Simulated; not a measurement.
According to r²SCAN+D4 (plane waves, PAW), Os in the hcp (Mg type) structure (P6_3/mmc) relaxes to a = 2.733 Å, c = 4.312 Å. Os has 12 nearest neighbours from 2.67 Å (anticuboctahedral).

Electronic character: metallic (no gap).

Measured, for comparison: V (Å³/atom) 13.85 [static lattice; 0 K; as given in K. Lejaeghere, V. Van Speybroeck, G. Van Oost et al., Critical reviews in solid state and materials sciences (2013), arXiv:1204.2733] against 13.95. The calculation is for a static lattice.

Symmetry was held in the r²SCAN+D4 relaxation. The run is not spin-polarised. The pairwise dispersion correction was not fitted to metals. Axis ratios of metals converge slowly with the k-mesh, so a and c are less sure than the volume. Scalar-relativistic: spin–orbit coupling is off unless named, which matters more the heavier the elements.

Potentials: the later of the program's two PAW sets.
